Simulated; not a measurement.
# PF₂ (doublet): correlated methods under varied settings at a displaced geometry (v1)

What do other methods and options give for PF₂ (doublet) at this geometry, and how long do they take?

The runs use an electronic-structure code, Gaussian basis; the settings change from run to run.

20 further runs of the same task are left out: 11 that didn't finish, 9 set aside as unsound or not needed.

### Step 1. What is computed

The geometry is a PBE0/def2-TZVP stationary point (not a proven minimum) with its atoms shifted at random (size 0.040 Å).

3 atoms, charge 0, spin multiplicity 2.

Atoms are counted from 1 here; the program's logs count them from 0.

Bond lengths: F1–P2 1.582 Å, P2–F3 1.580 Å. Angles: F1–P2–F3 102.1°.

As a file:

```xyz
3

F    -0.0126   -0.4679    1.2220
P    -0.0134    0.5475    0.0087
F     0.0345   -0.4248   -1.2362
```

### Step 2. NEVPT2(7,4)/cc-pVDZ

File in.yaml:

```yaml
crystal:
  periodic: [false, false, false]
  atoms:
    - {symbol: F, position_ang: [-0.012608, -0.467918, 1.222031]}
    - {symbol: P, position_ang: [-0.013442, 0.547537, 0.008666]}
    - {symbol: F, position_ang: [0.034522, -0.424750, -1.236159]}
basis:
  gaussian: {orbitals: cc-pVDZ}
magnetization: {spin_polarized: false, initial_magnetization: 1}
correlation: {method: sc_nevpt2, electrons: valence, active_space: {window: {electrons: 7, orbitals: 4}, states: [{multiplicity: 2, weights: [1, 0.5, 1, 1]}]}}
```

Started as:

```sh
$ dft run in.yaml --threads 1 --pin off --events-out ev --progress --plain --max-ram 2393MiB
```

Standard output, cut to the lines that bear on the results:

```text
Functional definition: HF
  name "HF"
  cite "Fock, Z. Phys. 61, 126 (1930) doi:10.1007/BF01340294"
  parent pbe
[...]
801 factors; integrals over basis functions are off by at most 1.1e-7 eV
[...]
mean field -14684.14854481 eV, -539.6325057486 hartree, gradient 2.7e-6 eV, S^2 0.750000; 0 other end points of the search recorded, 0 dependent functions left out
reference -14684.14854481 eV, -539.6325057486 hartree; 17, 16 occupied and 29, 30 virtual orbitals, 801 factors
state -14682.93520777 eV, -539.5879164347 hartree
state -14677.49358860 eV, -539.3879406186 hartree
state -14675.05534043 eV, -539.2983366512 hartree
state -14674.48924868 eV, -539.2775331630 hartree
state -14682.93520777 eV, -539.5879164347 hartree; corrected -14697.04642182 eV, -540.1064939860 hartree
state -14677.49358860 eV, -539.3879406186 hartree; corrected -14691.19625041 eV, -539.8915041520 hartree
state -14675.05534043 eV, -539.2983366512 hartree; corrected -14687.63549094 eV, -539.7606486551 hartree
state -14674.48924868 eV, -539.2775331630 hartree; corrected -14687.52438796 eV, -539.7565656959 hartree
state -14682.93989261 eV, -539.5880885992 hartree
state -14677.49052841 eV, -539.3878281586 hartree
state -14675.03416815 eV, -539.2975585843 hartree
state -14674.46556820 eV, -539.2766629214 hartree
state -14682.93989261 eV, -539.5880885992 hartree; corrected -14697.04566263 eV, -540.1064660863 hartree
state -14677.49052841 eV, -539.3878281586 hartree; corrected -14691.20017778 eV, -539.8916484803 hartree
state -14675.03416815 eV, -539.2975585843 hartree; corrected -14687.62204165 eV, -539.7601544027 hartree
state -14674.46556820 eV, -539.2766629214 hartree; corrected -14687.50496627 eV, -539.7558519622 hartree
state -14682.93520777 eV, -539.5879164347 hartree; corrected -14697.04642182 eV, -540.1064939860 hartree
state -14677.49358860 eV, -539.3879406186 hartree; corrected -14691.19625041 eV, -539.8915041520 hartree
state -14675.05534043 eV, -539.2983366512 hartree; corrected -14687.63549094 eV, -539.7606486551 hartree
state -14674.48924868 eV, -539.2775331630 hartree; corrected -14687.52438796 eV, -539.7565656959 hartree
Total energy: -14690.80126455 eV, -539.8769886894 hartree
```

Wall time 10 s (1 thread of Intel Xeon at 2.50GHz, shared host).

From the report: 2 determinants; active occupations (of the averaged states) 1.86, 1.71, 1.71, 1.71.

### Step 3. NEVPT4(SD)(5,4)/STO-3G

File in.yaml:

```yaml
crystal:
  periodic: [false, false, false]
  atoms:
    - {symbol: F, position_ang: [-0.012608, -0.467918, 1.222031]}
    - {symbol: P, position_ang: [-0.013442, 0.547537, 0.008666]}
    - {symbol: F, position_ang: [0.034522, -0.424750, -1.236159]}
basis:
  gaussian: {orbitals: STO-3G}
magnetization: {spin_polarized: false, initial_magnetization: 1}
correlation: {method: fic_nevpt4_sd, electrons: all, active_space: {window: {electrons: 5, orbitals: 4}}}
```

Launched as before.

Standard output, cut to the lines that bear on the results:

```text
Functional definition: HF
  name "HF"
  cite "Fock, Z. Phys. 61, 126 (1930) doi:10.1007/BF01340294"
  parent pbe
[...]
238 factors; integrals over basis functions are off by at most 1.3e-5 eV
[...]
mean field -14502.48885457 eV, -532.9566352655 hartree, gradient 1.2e-6 eV, S^2 0.750000; 0 other end points of the search recorded, 0 dependent functions left out
reference -14502.48885457 eV, -532.9566352655 hartree; 17, 16 occupied and 2, 3 virtual orbitals, 238 factors
state -14503.30986045 eV, -532.9868066752 hartree
state -14503.30986045 eV, -532.9868066752 hartree; corrected -14504.56694798 eV, -533.0330037896 hartree
state -14503.30721199 eV, -532.9867093461 hartree
state -14503.30721199 eV, -532.9867093461 hartree; corrected -14504.56674088 eV, -533.0329961788 hartree
state -14503.30986045 eV, -532.9868066752 hartree; corrected -14504.56694798 eV, -533.0330037896 hartree
Total energy: -14504.56694798 eV, -533.0330037896 hartree
```

It took 3.8 s on 1 thread of Intel Xeon at 2.50GHz, shared host.

From the report: 12 determinants; active occupations 1.99, 1.96, 1.01, 0.04.

### Step 4. MRCISD+Q(17,9)/STO-3G

in.yaml: that of step 3 with these lines changed.

```diff
@@ -9,2 +9,2 @@
 magnetization: {spin_polarized: false, initial_magnetization: 1}
-correlation: {method: fic_nevpt4_sd, electrons: all, active_space: {window: {electrons: 5, orbitals: 4}}}
+correlation: {method: fic_mrcisd_q, electrons: outside_noble_gas, active_space: {window: {electrons: 17, orbitals: 9}}}
```

Same command.

Standard output, cut to the lines that bear on the results:

```text
Functional definition: HF
  name "HF"
  cite "Fock, Z. Phys. 61, 126 (1930) doi:10.1007/BF01340294"
  parent pbe
[...]
238 factors; integrals over basis functions are off by at most 1.3e-5 eV
[...]
mean field -14502.48885457 eV, -532.9566352655 hartree, gradient 1.2e-6 eV, S^2 0.750000; 0 other end points of the search recorded, 0 dependent functions left out
reference -14502.48885457 eV, -532.9566352655 hartree; 17, 16 occupied and 2, 3 virtual orbitals, 238 factors
state -14502.48885457 eV, -532.9566352655 hartree
contracted CI cycle   1: correlation 0.00000000 eV, 0.0000000000 hartree, residual 9.37e0 eV
contracted CI cycle   2: correlation -1.77128822 eV, -0.0650936414 hartree, residual 2.33e0 eV
contracted CI cycle   3: correlation -1.91804316 eV, -0.0704867860 hartree, residual 6.61e-1 eV
contracted CI cycle   4: correlation -1.92767887 eV, -0.0708408920 hartree, residual 1.36e-1 eV
contracted CI cycle   5: correlation -1.92810113 eV, -0.0708564097 hartree, residual 4.00e-2 eV
contracted CI cycle   6: correlation -1.92813421 eV, -0.0708576253 hartree, residual 1.15e-2 eV
contracted CI cycle   7: correlation -1.92813682 eV, -0.0708577210 hartree, residual 3.31e-3 eV
contracted CI cycle   8: correlation -1.92813706 eV, -0.0708577301 hartree, residual 8.86e-4 eV
state -14502.48885457 eV, -532.9566352655 hartree; corrected -14504.51390923 eV, -533.0310546516 hartree
WARN: 8 active orbitals are nearly empty or full. The corrections depend on them more than the energy does, and are more stable in an active space without them
Total energy: -14504.51390923 eV, -533.0310546516 hartree
```

Run time: 6 s. Hardware: 1 thread of Intel Xeon at 2.50GHz, shared host; peak memory 0.32 GiB.

From the report: 3 determinants; active occupations 2.00, 2.00, 2.00, 2.00, 2.00, 2.00, 2.00, 2.00, 1.00. The report marks this result as in doubt.

### Step 5. CCSD(T)/cc-pVDZ

File in.yaml:

```yaml
crystal:
  periodic: [false, false, false]
  atoms:
    - {symbol: F, position_ang: [-0.012608, -0.467918, 1.222031]}
    - {symbol: P, position_ang: [-0.013442, 0.547537, 0.008666]}
    - {symbol: F, position_ang: [0.034522, -0.424750, -1.236159]}
basis:
  gaussian: {orbitals: cc-pVDZ}
magnetization: {spin_polarized: false, initial_magnetization: 1}
hamiltonian: {xc: {name: B3LYP}, pseudopotentials: {relativity: scalar}}
correlation: {method: ccsd_t, electrons: all}
scf: {lower_state_search: light}
output: {forces: true}
```

Same command.

Standard output, cut to the lines that bear on the results:

```text
Functional definition: B3LYP
  name "B3LYP"
  cite "Stephens, Devlin, Chabalowski & Frisch, J. Phys. Chem. 98, 11623 (1994) doi:10.1021/j100096a001"
  cite "Becke, Phys. Rev. A 38, 3098 (1988) doi:10.1103/PhysRevA.38.3098"
  cite "Lee, Yang & Parr, Phys. Rev. B 37, 785 (1988) doi:10.1103/PhysRevB.37.785"
  cite "Vosko, Wilk & Nusair, Can. J. Phys. 58, 1200 (1980) doi:10.1139/p80-159"
[...]
452 factors; integrals over basis functions are off by at most 5.1e-4 eV
[...]
mean field -14747.23978446 eV, -541.9510660408 hartree, gradient 1.2e-6 eV, S^2 0.750000; 0 other end points of the search recorded, 0 dependent functions left out
[...]
reference -14707.83748013 eV, -540.5030580646 hartree; 17, 16 occupied and 29, 30 virtual orbitals, 452 factors
second order -13.71659999 eV of doubles, -0.54389474 eV of singles
cycle   1  -13.50327471 eV  change    7.4e-1 eV  update   1.1e-1
[...]
cycle  11  -13.99847649 eV  change   -1.7e-6 eV  update   1.6e-6
perturbative correction -0.33359152 eV, -0.0122592623 hartree
[...]
Total energy: -14722.16954814 eV, -541.0297518493 hartree
Relativity: scalar
Atom 0 at    -0.012608    -0.467918     1.222031 Å, force     0.008902    -1.544532     1.456068 eV/Å
Atom 1 at    -0.013442     0.547537     0.008666 Å, force    -0.076998     3.086531     0.111380 eV/Å
Atom 2 at     0.034522    -0.424750    -1.236159 Å, force     0.068096    -1.541999    -1.567448 eV/Å
Dipole moment:    -0.005539     0.226914     0.001960 e Å
```

It took 61 s on 1 thread of Intel Xeon at 2.50GHz, shared host; peak memory 0.28 GiB.

From the report: correlation -14.3321 eV; T1 0.011; largest double amplitude 0.06. The orbitals are Kohn-Sham ones, so correlation energy and T1 don't compare with those on Hartree-Fock orbitals.

### Step 6. The runs in one table

 † marks a result that the program doubts.

| level | correlated | functions | energy (eV) | time |
| --- | --- | --- | --- | --- |
| NEVPT2(7,4)/cc-pVDZ (mean of several states) | valence | 46 | -14690.8013 | 10 s |
| NEVPT4(SD)(5,4)/STO-3G | all | 19 | -14504.5669 | 3.8 s |
| MRCISD+Q(17,9)/STO-3G † | outside noble gas | 19 | -14504.5139 | 6 s |
| CCSD(T)/cc-pVDZ (on B3LYP orbitals, relativity set) | all | 46 | -14722.1695 | 61 s |

### Step 7. Results

| quantity | value |
| --- | --- |
| runs | 4 |
| quickest | NEVPT4(SD)(5,4)/STO-3G, 3.8 s |
| slowest | CCSD(T)/cc-pVDZ (on B3LYP orbitals, relativity set), 61 s |

In words: Total energies in different bases, with other cores or another treatment of relativity can't be set against each other. CCSD(T)/cc-pVDZ (on B3LYP orbitals, relativity set) took 16 times as long as NEVPT4(SD)(5,4)/STO-3G; the jobs differ in more than the method.
